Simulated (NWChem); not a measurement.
# C2H3N (isocyanomethane) at TDA-PBE0/6-31G(d) (spherical functions)

Aim: the excited states of C2H3N (isocyanomethane). 

The calculation is run with NWChem 7.3.0.

4 further runs of the same task are left out: 4 set aside as unsound or not needed.

## (1) The system as given

C2H3N: 6 atoms, total charge 0, spin state singlet. As SMILES, `[C-]#[N+]C`. Geometry: relaxed at PBE0-D4/def2-TZVP.

Bond lengths: C1–N2 1.164 Å, N2–C3 1.409 Å, C3–H4 1.091 Å, C3–H5 1.091 Å, C3–H6 1.091 Å. Angles: C1–N2–C3 180.0°, N2–C3–H4 109.9°, N2–C3–H5 109.9°, N2–C3–H6 109.9°, H4–C3–H5 109.1°, H4–C3–H6 109.1°, H5–C3–H6 109.1°.

## (2) The excited states at TDA-PBE0/6-31G(d) (spherical functions)

c2h3n.nw reads:

```
start c2h3n
memory stack 880 mb heap 220 mb global 1100 mb

geometry units angstroms noautosym nocenter noautoz
   C        0.799440      -1.723200       0.884040
   N        0.355210      -0.765800       0.392860
   C       -0.182520       0.393390      -0.201820
   H       -1.130780       0.156250      -0.686030
   H        0.510850       0.783150      -0.948300
   H       -0.352210       1.156210       0.559240
end

basis spherical bse
   * library 6-31G*
end

dft
   xc pbe0
   grid fine
   convergence energy 1e-08
   maxiter 100
   mulliken
   noprint "final vectors analysis"
end

tddft
   cis
   nroots 4
   notriplet
end

task tddft energy
```

Command:

```
nwchem c2h3n.nw > c2h3n.out
```

What values should one expect? Wanted: ground-state or mean-field energy; dipole moment; lowest singlet excitation energy.

Answer, from the run:

Level: TDA-PBE0/6-31G* (spherical functions).

| quantity | value |
| --- | --- |
| ground-state or mean-field energy | -132.54858 Eh |
| dipole moment (of the density that the program reports) | 3.68 D |
| lowest singlet excitation energy | 8.25 eV |

In words: The brightest of the 4 transitions from the ground state lies at 8.57 eV (145 nm, f = 0.182, degenerate roots summed); the lowest, at 8.25 eV, has f = 0.000. The basis has no diffuse functions, so Rydberg states are missing or pushed up, and the true lowest state may lie lower. Mulliken charges run from -0.41 on C3 to +0.22 on H4. The measured dipole moment is 3.85 D (NIST CCCBDB); the computed value is 0.17 D (4 %) too low.

**Sources of the measured values.**

NIST CCCBDB quotes, for the gas: dipole moment 3.85 D.

Run time: the NWChem run behind this (6 atoms in its input) needed 17 s (wall time) on one thread of Intel Xeon 6975P-C (Granite Rapids). The host was shared with other jobs.
